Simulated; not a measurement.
For rock-salt KCl, PBE0 (plane waves, PAW) gives:

* **lattice parameter a**: 6.341 Å
* **bulk modulus**: 17.2 GPa
* **band gap at the measured cell**: 7.24 eV

Problem. What does Hartree–Fock (PAW) give for the same quantities?

Solution. 
- lattice constant a: 6.537 Å (grows by 3.1 %)
- bulk modulus: 14.9 GPa (decreases by 13 %)
- band gap at the measured cell: 13.44 eV (goes up by 6.20 eV)

For comparison: lattice constant a 6.248 Å (measured, low temperature, zero-point motion not removed; as tabulated in Doll and Stoll (1997), arXiv:cond-mat/9707218); bulk modulus 19.7 GPa (measured, 4 K, zero-point motion not removed; as tabulated in Doll and Stoll (1997), arXiv:cond-mat/9707218); band gap 8.5 eV (measured, temperature not stated, not corrected to a static lattice, our sources range from 8.50 to 8.70; as tabulated in Koller et al. (2013), arXiv:1304.4470).

Changes are worked out from the printed values.

Unless a cell is named, each level is at its own relaxed cell (PBE0 31.88, Hartree–Fock 34.91 Å³/atom). Both gaps are at one fixed cell of 31.15 Å³/atom, slightly larger than the low-temperature one.

Density-functional gaps are differences of (generalised) Kohn–Sham levels.

Caveats: Hartree–Fock's cell is over a tenth larger in volume than the published one, in the same rock-salt phase: the method leaves out electron correlation, and with it the dispersion attraction between the ions. The program's density-functional and Hartree–Fock values are scalar-relativistic unless marked +SOC, with PAW data made under PBE.
